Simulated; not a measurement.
For tetradymite Bi2Te3, LDA (PAW) gives:

| Item | Result |
|---|---|
| lattice parameter a | 4.353 Å |
| lattice parameter c | 29.881 Å |
| bulk modulus B0 | 40.8 GPa |
| cohesive energy | 3.58 eV/atom |
| band gap at the measured cell | 0.21 eV |
| enthalpy of formation | -0.216 eV/atom |

Q: What does r²SCAN (plane waves, PAW) give for the same quantities?

A: 
- lattice constant a: 4.419 Å (increases by 1.5 %)
- lattice parameter c: 32.307 Å (rises by 8.1 %)
- bulk modulus: 16.4 GPa (drops by 60 %)
- cohesive energy: 2.55 eV/atom (falls by 1.03 eV/atom)
- band gap at the measured cell: 0.52 eV (rises by 0.31 eV)
- formation enthalpy: -0.272 eV/atom (moves by -0.056 eV/atom)

For comparison: lattice constant a 4.386 Å (measured, temperature not stated, not corrected to a static lattice; as tabulated in Luo et al. (2012), arXiv:1308.1523); lattice parameter c 30.497 Å (measured, temperature not stated, no zero-point or thermal correction; as tabulated in Luo et al. (2012), arXiv:1308.1523); bulk modulus 37 GPa (measured, temperature not stated, not corrected to a static lattice, sources range from 32.5 to 39.5; as tabulated in Toher et al. (2017), arXiv:1611.05714); formation enthalpy -0.163 ± 0.004 eV/atom (measured, 298 K, copied from a table, unchecked, not corrected to a static lattice; as tabulated in Wang et al. (2021), doi:10.1038/s41598-021-94550-5).

Changes are worked out from the printed values.

Unless a cell is named, each level is at its own relaxed cell (LDA 32.68, r²SCAN 36.45 Å³/atom).

Levels without +SOC leave out spin–orbit coupling, which shifts energies and cells of such heavy elements.

Spin–orbit coupling is included only where a level's name says +SOC; with heavier elements it mostly lowers gaps and can invert bands. Density-functional gaps are differences of (generalised) Kohn–Sham levels.

Caveats: the cell comes from a level without a dispersion term, which matters for the spacing of layers, chains or molecules (LDA, r²SCAN). The program's density-functional and Hartree–Fock values are scalar-relativistic unless marked +SOC, with PAW data made under PBE.
